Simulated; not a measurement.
## CaS: computed property card

CaS:
```yaml
crystal:
  lattice:
    - [0.00000, 2.84932, 2.84932]
    - [2.84932, 0.00000, 2.84932]
    - [2.84932, 2.84932, 0.00000]
  atoms:
    - { symbol: Ca, position: [0.00000, 0.00000, 0.00000] }
    - { symbol: S, position: [0.50000, 0.50000, 0.50000] }
```

Space group Fm-3m (No. 225), rock salt; conventional cell a = b = c = 5.6986 Å, α = β = γ = 90.00°.

Method: DFT-HSE06 with PAW potentials. Structure relaxed to zero pressure with the same functional. Other levels are named where they apply.

Cell and energy:

Volume per atom: 23.13 Å³
Density: 2.59 g/cm³

Electronic structure:

Band gap: 3.41 eV (indirect)
Valence-band maximum: at Γ
Conduction-band minimum: at X (3 equivalent valleys)
Smallest direct gap on the standard path: 4.32 eV

Mechanics:

* **Bulk modulus (Birch–Murnaghan fit)**: 60.1 GPa
* **Pressure derivative B′**: 4.1

Charges:

- Bader charges: Ca +1.53, S -1.53 e

Measured values beside these (the calculation is for a static lattice, so differences also hold thermal and zero-point effects unless the basis says static lattice):

```tsv
quantity	measured	HSE06	basis and source
gap (eV)	4.43	3.41	temperature not stated; as given in David Waroquiers, Aurélien Lherbier, Anna Miglio et al., Physical Review B (2013), arXiv:1302.6756
a (Å)	5.689	5.699	room temperature; as given in M J Lucero, T M Henderson, G E Scuseria, Journal of Physics Condensed Matter (2012), arXiv:1111.4515
B₀ (GPa)	64.0	60.1	temperature not stated; as given in S. C. Rakesh Roshan, N. Yedukondalu, Rajmohan Muthaiah et al., ACS Applied Energy Materials (2021), arXiv:2110.13857
```

The cell was relaxed with HSE06 under the symmetry of its start. The hybrid was solved on a coarse mesh, the path and, where they were found, the r²SCAN edge points; its band edges are the extreme levels among these.

Potentials: the later of the program's two PAW sets.
